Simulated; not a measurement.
# AlN2 (doublet): PBE, r2SCAN, PBE0, B3LYP, wB97M-V, B2PLYP, RPA-PBE over vertical spin and charge gaps, cc-pVTZ, part 2 of 3

Gaussian basis; cc-pVTZ, all electrons in the functionals, frozen cores in the correlation of double hybrids and RPA.

## 13. PBE0, charge 1, triplet

File in.yaml:

```yaml
crystal:
  periodic: [false, false, false]
  atoms:
    - {symbol: Al, position_ang: [0.000000, 0.000000, 1.697108]}
    - {symbol: N, position_ang: [0.000000, 0.000000, -0.285214]}
    - {symbol: N, position_ang: [0.000000, 0.000000, -1.411894]}
basis:
  gaussian: {orbitals: cc-pVTZ}
total_charge: 1
magnetization: {spin_polarized: true, initial_magnetization: 2}
hamiltonian: {xc: {name: PBE0}}
output: {orbitals: {seedname: orbitals}}
```

Command:

```sh
dft run in.yaml --threads 2 --pin off --events-out ev --progress --plain --max-ram 24576MiB --backend cuda --devices 0, --max-vram 18GiB
```

Log (excerpt; [...] marks lines left out):

```text
Functional definition: PBE0
  name "PBE0"
  cite "Adamo & Barone, J. Chem. Phys. 110, 6158 (1999) doi:10.1063/1.478522"
  cite "Perdew, Burke & Ernzerhof, Phys. Rev. Lett. 77, 3865 (1996) doi:10.1103/PhysRevLett.77.3865"
  parent pbe
[...]
641 factors; their error is unknown
[...]
mean field -9561.11148699 eV, -351.3643663928 hartree, gradient 6.1e-5 eV, S^2 2.004339; 2 other end points of the search recorded, 0 dependent functions left out
reference -9561.11151411 eV, -351.3643673894 hartree; 14, 12 occupied and 80, 82 virtual orbitals, 641 factors
Total energy: -9561.11151411 eV, -351.3643673894 hartree
```

Wall time 3 s (1 × H100 (card shared with other runs) with 2 threads of AMD EPYC 7R13, shared host); peak host memory 0.79 GiB.

From the report: ⟨S²⟩ of the determinant 2.004 (pure triplet: 2.00).

From charge 0, doublet: +211.4 kcal/mol.

## 14. B3LYP, charge 0, doublet

Edit in.yaml of step 13 so:

```diff
@@ -8,5 +8,3 @@
   gaussian: {orbitals: cc-pVTZ}
-total_charge: 1
-magnetization: {spin_polarized: true, initial_magnetization: 2}
-hamiltonian: {xc: {name: PBE0}}
-output: {orbitals: {seedname: orbitals}}
+magnetization: {spin_polarized: true, initial_magnetization: 1}
+hamiltonian: {xc: {name: B3LYP}}
```

Same command.

Log (excerpt; [...] marks lines left out):

```text
Functional definition: B3LYP
  name "B3LYP"
  cite "Stephens, Devlin, Chabalowski & Frisch, J. Phys. Chem. 98, 11623 (1994) doi:10.1021/j100096a001"
  cite "Becke, Phys. Rev. A 38, 3098 (1988) doi:10.1103/PhysRevA.38.3098"
  cite "Lee, Yang & Parr, Phys. Rev. B 37, 785 (1988) doi:10.1103/PhysRevB.37.785"
  cite "Vosko, Wilk & Nusair, Can. J. Phys. 58, 1200 (1980) doi:10.1139/p80-159"
[...]
635 factors; their error is unknown
[...]
mean field -9577.44827492 eV, -351.9647322756 hartree, gradient 6.1e-5 eV, S^2 0.756096; 1 other end points of the search recorded, 0 dependent functions left out
reference -9577.44844631 eV, -351.9647385742 hartree; 14, 13 occupied and 80, 81 virtual orbitals, 635 factors
Total energy: -9577.44844631 eV, -351.9647385742 hartree
```

Wall time 2.4 s (1 × H100 (card shared with other runs) with 2 threads of AMD EPYC 7R13, shared host); peak host memory 0.78 GiB.

From the report: ⟨S²⟩ of the determinant 0.756 (pure doublet: 0.75).

## 15. B3LYP, charge 0, quartet

Edit in.yaml of step 14 so:

```diff
@@ -8,3 +8,3 @@
   gaussian: {orbitals: cc-pVTZ}
-magnetization: {spin_polarized: true, initial_magnetization: 1}
+magnetization: {spin_polarized: true, initial_magnetization: 3}
 hamiltonian: {xc: {name: B3LYP}}
```

Same command.

Log (excerpt; [...] marks lines left out):

```text
Functional definition: B3LYP
  name "B3LYP"
  cite "Stephens, Devlin, Chabalowski & Frisch, J. Phys. Chem. 98, 11623 (1994) doi:10.1021/j100096a001"
  cite "Becke, Phys. Rev. A 38, 3098 (1988) doi:10.1103/PhysRevA.38.3098"
  cite "Lee, Yang & Parr, Phys. Rev. B 37, 785 (1988) doi:10.1103/PhysRevB.37.785"
  cite "Vosko, Wilk & Nusair, Can. J. Phys. 58, 1200 (1980) doi:10.1139/p80-159"
[...]
635 factors; their error is unknown
[...]
mean field -9575.05094861 eV, -351.8766321589 hartree, gradient 2.7e-5 eV, S^2 3.757268; 1 other end points of the search recorded, 0 dependent functions left out
reference -9575.05112282 eV, -351.8766385609 hartree; 15, 12 occupied and 79, 82 virtual orbitals, 635 factors
Total energy: -9575.05112282 eV, -351.8766385609 hartree
```

Run time: 3.7 s. Hardware: 1 × H100 (card shared with other runs) with 2 threads of AMD EPYC 7R13, shared host; peak host memory 0.78 GiB.

From the report: ⟨S²⟩ of the determinant 3.757 (pure quartet: 3.75).

From charge 0, doublet: +55.3 kcal/mol.

## 16. B3LYP, charge 1, singlet

Edit in.yaml of step 15 so:

```diff
@@ -8,3 +8,3 @@
   gaussian: {orbitals: cc-pVTZ}
-magnetization: {spin_polarized: true, initial_magnetization: 3}
+total_charge: 1
 hamiltonian: {xc: {name: B3LYP}}
```

Command:

```sh
dft run in.yaml --threads 1 --pin off --events-out ev --progress --plain --max-ram 4096MiB --backend cpu
```

Log (excerpt; [...] marks lines left out):

```text
Functional definition: B3LYP
  name "B3LYP"
  cite "Stephens, Devlin, Chabalowski & Frisch, J. Phys. Chem. 98, 11623 (1994) doi:10.1021/j100096a001"
  cite "Becke, Phys. Rev. A 38, 3098 (1988) doi:10.1103/PhysRevA.38.3098"
  cite "Lee, Yang & Parr, Phys. Rev. B 37, 785 (1988) doi:10.1103/PhysRevB.37.785"
  cite "Vosko, Wilk & Nusair, Can. J. Phys. 58, 1200 (1980) doi:10.1139/p80-159"
[...]
635 factors; their error is unknown
[...]
mean field -9570.68121591 eV, -351.7160474439 hartree, gradient 4.1e-5 eV, S^2 0.000000; 2 other end points of the search recorded, 0 dependent functions left out
reference -9570.68139657 eV, -351.7160540829 hartree; 13, 13 occupied and 81, 81 virtual orbitals, 635 factors
Total energy: -9570.68139657 eV, -351.7160540829 hartree
```

Wall time 2.7 s (1 thread of AMD EPYC 7R13, shared host).

From charge 0, doublet: +156.1 kcal/mol.

## 17. B3LYP, charge 1, triplet

Edit in.yaml of step 16 so:

```diff
@@ -9,2 +9,3 @@
 total_charge: 1
+magnetization: {spin_polarized: true, initial_magnetization: 2}
 hamiltonian: {xc: {name: B3LYP}}
```

Command:

```sh
dft run in.yaml --threads 2 --pin off --events-out ev --progress --plain --max-ram 24576MiB --backend cuda --devices 0, --max-vram 18GiB
```

Log (excerpt; [...] marks lines left out):

```text
Functional definition: B3LYP
  name "B3LYP"
  cite "Stephens, Devlin, Chabalowski & Frisch, J. Phys. Chem. 98, 11623 (1994) doi:10.1021/j100096a001"
  cite "Becke, Phys. Rev. A 38, 3098 (1988) doi:10.1103/PhysRevA.38.3098"
  cite "Lee, Yang & Parr, Phys. Rev. B 37, 785 (1988) doi:10.1103/PhysRevB.37.785"
  cite "Vosko, Wilk & Nusair, Can. J. Phys. 58, 1200 (1980) doi:10.1139/p80-159"
[...]
635 factors; their error is unknown
[...]
mean field -9568.07803637 eV, -351.6203823603 hartree, gradient 7.7e-5 eV, S^2 2.003480; 4 other end points of the search recorded, 0 dependent functions left out
reference -9568.07822246 eV, -351.6203891990 hartree; 14, 12 occupied and 80, 82 virtual orbitals, 635 factors
Total energy: -9568.07822246 eV, -351.6203891990 hartree
```

Wall time 4.8 s (1 × H100 (card shared with other runs) with 2 threads of AMD EPYC 7R13, shared host); peak host memory 0.79 GiB.

From the report: ⟨S²⟩ of the determinant 2.003 (pure triplet: 2.00).

From charge 0, doublet: +216.1 kcal/mol.

## 18. wB97M-V, charge 0, doublet

Edit in.yaml of step 17 so:

```diff
@@ -8,4 +8,4 @@
   gaussian: {orbitals: cc-pVTZ}
-total_charge: 1
-magnetization: {spin_polarized: true, initial_magnetization: 2}
-hamiltonian: {xc: {name: B3LYP}}
+magnetization: {spin_polarized: true, initial_magnetization: 1}
+hamiltonian: {xc: {name: wB97M-V}}
+output: {forces: true, orbitals: {seedname: orbitals}}
```

Same command.

Log:

```text
Functional definition: wB97M-V
  name "wB97M-V"
  cite "Mardirossian & Head-Gordon, J. Chem. Phys. 144, 214110 (2016) doi:10.1063/1.4952647"
  cite "Becke, J. Chem. Phys. 107, 8554 (1997) doi:10.1063/1.475007"
  cite "Vydrov & Van Voorhis, J. Chem. Phys. 133, 244103 (2010) doi:10.1063/1.3521275"
  # Of w^i u^j: cxij and so on, Table III.
  parameter omega = 0.3/bohr
  parameter cx = 0.15
  parameter cx01 = 1.007
  parameter cx10 = 0.259
  parameter css00 = 0.443
  parameter css04 = -1.437
  parameter css10 = -4.535
  parameter css20 = -3.390
  parameter css43 = 4.278
  parameter cos00 = 1.000
  parameter cos10 = 1.358
  parameter cos20 = 2.924
  parameter cos21 = -8.812
  parameter cos60 = -1.390
  parameter cos61 = 9.142
  parameter b = 6.0
  parameter c = 0.01
  gx(w, u) = 1 - cx + cx01*u + cx10*w
  gss(w, u) = css00 + css04*u^4 + css10*w + css20*w^2 + css43*w^4*u^3
  gos(w, u) = cos00 + cos10*w + (cos20 + cos21*u)*w^2 + (cos60 + cos61*u)*w^6
  exchange = spin_sum(e_x_unif_sr(omega)*gx(b97_w, b97_u_x)) + cx*exact_x_sr(omega) + exact_x_lr(omega)
  correlation = spin_sum(e_c_pw_mod_same_spin*gss(b97_w, b97_u_same))
      + integral(e_c_pw_mod_opposite_spin*gos(b97_w_opposite, b97_u_opposite)) + vv10(b, c)
623 factors; their error is unknown
117 factors; integrals over basis functions are off by at most 1.0e-4 eV
mean field evaluation 1: about -9573.1453 eV, gradient 2.2e1 eV
mean field evaluation 2: about -9573.8588 eV, gradient 2.1e1 eV
mean field evaluation 4: about -9575.7246 eV, gradient 9.5e-1 eV
mean field evaluation 8: about -9575.7453 eV, gradient 1.0e-1 eV
mean field evaluation 16: about -9575.7531 eV, gradient 4.1e-4 eV
mean field -9575.75308957 eV, -351.9024353631 hartree, gradient 8.0e-5 eV, S^2 0.755456; 0 other end points of the search recorded, 0 dependent functions left out
the calculation of the forces begins
reference -9575.75312168 eV, -351.9024365432 hartree; 14, 13 occupied and 80, 81 virtual orbitals, 623 factors
Total energy: -9575.75312168 eV, -351.9024365432 hartree
Atom 0 at     0.000000     0.000000     1.697108 Å, force     0.000000    -0.000000    -0.018480 eV/Å
Atom 1 at     0.000000     0.000000    -0.285214 Å, force    -0.000000     0.000000     0.443172 eV/Å
Atom 2 at     0.000000     0.000000    -1.411894 Å, force     0.000000    -0.000000    -0.424691 eV/Å
Dipole moment:     0.000000     0.000000     0.203794 e Å
```

Wall time 5.5 s (1 × H100 (card shared with other runs) with 2 threads of AMD EPYC 7R13, shared host); peak host memory 0.83 GiB.

From the report: ⟨S²⟩ of the determinant 0.755 (pure doublet: 0.75).

## 19. wB97M-V, charge 0, quartet

Edit in.yaml of step 18 so:

```diff
@@ -8,4 +8,4 @@
   gaussian: {orbitals: cc-pVTZ}
-magnetization: {spin_polarized: true, initial_magnetization: 1}
+magnetization: {spin_polarized: true, initial_magnetization: 3}
 hamiltonian: {xc: {name: wB97M-V}}
-output: {forces: true, orbitals: {seedname: orbitals}}
+output: {orbitals: {seedname: orbitals}}
```

Launched as before.

Log (excerpt; [...] marks lines left out):

```text
Functional definition: wB97M-V
  name "wB97M-V"
  cite "Mardirossian & Head-Gordon, J. Chem. Phys. 144, 214110 (2016) doi:10.1063/1.4952647"
  cite "Becke, J. Chem. Phys. 107, 8554 (1997) doi:10.1063/1.475007"
  cite "Vydrov & Van Voorhis, J. Chem. Phys. 133, 244103 (2010) doi:10.1063/1.3521275"
  # Of w^i u^j: cxij and so on, Table III.
[...]
  gx(w, u) = 1 - cx + cx01*u + cx10*w
[...]
      + integral(e_c_pw_mod_opposite_spin*gos(b97_w_opposite, b97_u_opposite)) + vv10(b, c)
623 factors; their error is unknown
117 factors; integrals over basis functions are off by at most 1.0e-4 eV
[...]
mean field -9573.07178396 eV, -351.8038991995 hartree, gradient 3.2e-5 eV, S^2 3.760594; 1 other end points of the search recorded, 0 dependent functions left out
reference -9573.07181643 eV, -351.8039003928 hartree; 15, 12 occupied and 79, 82 virtual orbitals, 623 factors
Total energy: -9573.07181643 eV, -351.8039003928 hartree
```

Run time: 6.5 s. Hardware: 1 × H100 (card shared with other runs) with 2 threads of AMD EPYC 7R13, shared host; peak host memory 0.85 GiB.

From the report: ⟨S²⟩ of the determinant 3.761 (pure quartet: 3.75).

From charge 0, doublet: +61.8 kcal/mol.

## 20. wB97M-V, charge 1, singlet

Edit in.yaml of step 19 so:

```diff
@@ -8,3 +8,3 @@
   gaussian: {orbitals: cc-pVTZ}
-magnetization: {spin_polarized: true, initial_magnetization: 3}
+total_charge: 1
 hamiltonian: {xc: {name: wB97M-V}}
```

Command:

```sh
dft run in.yaml --threads 1 --pin off --events-out ev --progress --plain --max-ram 4096MiB --backend cpu
```

Log (excerpt; [...] marks lines left out):

```text
Functional definition: wB97M-V
  name "wB97M-V"
  cite "Mardirossian & Head-Gordon, J. Chem. Phys. 144, 214110 (2016) doi:10.1063/1.4952647"
  cite "Becke, J. Chem. Phys. 107, 8554 (1997) doi:10.1063/1.475007"
  cite "Vydrov & Van Voorhis, J. Chem. Phys. 133, 244103 (2010) doi:10.1063/1.3521275"
  # Of w^i u^j: cxij and so on, Table III.
[...]
  gx(w, u) = 1 - cx + cx01*u + cx10*w
[...]
      + integral(e_c_pw_mod_opposite_spin*gos(b97_w_opposite, b97_u_opposite)) + vv10(b, c)
623 factors; their error is unknown
117 factors; integrals over basis functions are off by at most 1.0e-4 eV
[...]
mean field -9569.39677561 eV, -351.6688451337 hartree, gradient 1.7e-5 eV, S^2 0.000000; 2 other end points of the search recorded, 0 dependent functions left out
reference -9569.39681068 eV, -351.6688464223 hartree; 13, 13 occupied and 81, 81 virtual orbitals, 623 factors
Total energy: -9569.39681068 eV, -351.6688464223 hartree
```

Wall time 10 s (1 thread of AMD EPYC 7R13, shared host).

From charge 0, doublet: +146.6 kcal/mol.

## 21. wB97M-V, charge 1, triplet

Edit in.yaml of step 20 so:

```diff
@@ -9,2 +9,3 @@
 total_charge: 1
+magnetization: {spin_polarized: true, initial_magnetization: 2}
 hamiltonian: {xc: {name: wB97M-V}}
```

Command:

```sh
dft run in.yaml --threads 2 --pin off --events-out ev --progress --plain --max-ram 24576MiB --backend cuda --devices 0, --max-vram 18GiB
```

Log (excerpt; [...] marks lines left out):

```text
Functional definition: wB97M-V
  name "wB97M-V"
  cite "Mardirossian & Head-Gordon, J. Chem. Phys. 144, 214110 (2016) doi:10.1063/1.4952647"
  cite "Becke, J. Chem. Phys. 107, 8554 (1997) doi:10.1063/1.475007"
  cite "Vydrov & Van Voorhis, J. Chem. Phys. 133, 244103 (2010) doi:10.1063/1.3521275"
  # Of w^i u^j: cxij and so on, Table III.
[...]
  gx(w, u) = 1 - cx + cx01*u + cx10*w
[...]
      + integral(e_c_pw_mod_opposite_spin*gos(b97_w_opposite, b97_u_opposite)) + vv10(b, c)
623 factors; their error is unknown
117 factors; integrals over basis functions are off by at most 1.0e-4 eV
[...]
mean field -9566.35114690 eV, -351.5569203428 hartree, gradient 8.7e-5 eV, S^2 2.004695; 2 other end points of the search recorded, 0 dependent functions left out
reference -9566.35118152 eV, -351.5569216151 hartree; 14, 12 occupied and 80, 82 virtual orbitals, 623 factors
Total energy: -9566.35118152 eV, -351.5569216151 hartree
```

It took 10 s on 1 × H100 (card shared with other runs) with 2 threads of AMD EPYC 7R13, shared host; peak host memory 0.84 GiB.

From the report: ⟨S²⟩ of the determinant 2.005 (pure triplet: 2.00).

From charge 0, doublet: +216.8 kcal/mol.

## 22. B2PLYP, charge 0, doublet

File in.yaml:

```yaml
crystal:
  periodic: [false, false, false]
  atoms:
    - {symbol: Al, position_ang: [0.000000, 0.000000, 1.697108]}
    - {symbol: N, position_ang: [0.000000, 0.000000, -0.285214]}
    - {symbol: N, position_ang: [0.000000, 0.000000, -1.411894]}
basis:
  gaussian: {orbitals: cc-pVTZ}
magnetization: {spin_polarized: true, initial_magnetization: 1}
hamiltonian: {xc: {name: B2PLYP}}
correlation: {electrons: outside_noble_gas}
```

Launched as before.

Log (excerpt; [...] marks lines left out):

```text
Functional definition: B2PLYP
  name "B2PLYP"
  cite "Grimme, J. Chem. Phys. 124, 034108 (2006) doi:10.1063/1.2148954"
  cite "Becke, Phys. Rev. A 38, 3098 (1988) doi:10.1103/PhysRevA.38.3098"
  cite "Lee, Yang & Parr, Phys. Rev. B 37, 785 (1988) doi:10.1103/PhysRevB.37.785"
[...]
586 factors; integrals over basis functions are off by at most 8.6e-4 eV
[...]
mean field -9567.70662324 eV, -351.6067331796 hartree, gradient 9.4e-6 eV, S^2 0.766590; 4 other end points of the search recorded, 0 dependent functions left out
7 core orbitals not correlated: weight in the atoms' cores, before any rotation towards them, 1.000 or more for the frozen orbitals, at most 0.000 for the correlated occupied ones
reference -9567.70673125 eV, -351.6067371488 hartree; 7, 6 occupied and 80, 81 virtual orbitals, 586 factors
second order -14.50865245 eV of doubles, -0.00000000 eV of singles
Total energy: -9571.62406741 eV, -351.7506965974 hartree
```

Wall time 3.6 s (1 × H100 (card shared with other runs) with 2 threads of AMD EPYC 7R13, shared host); peak host memory 0.77 GiB.

From the report: ⟨S²⟩ of the determinant 0.767 (pure doublet: 0.75).

[end of part 2 of 3]
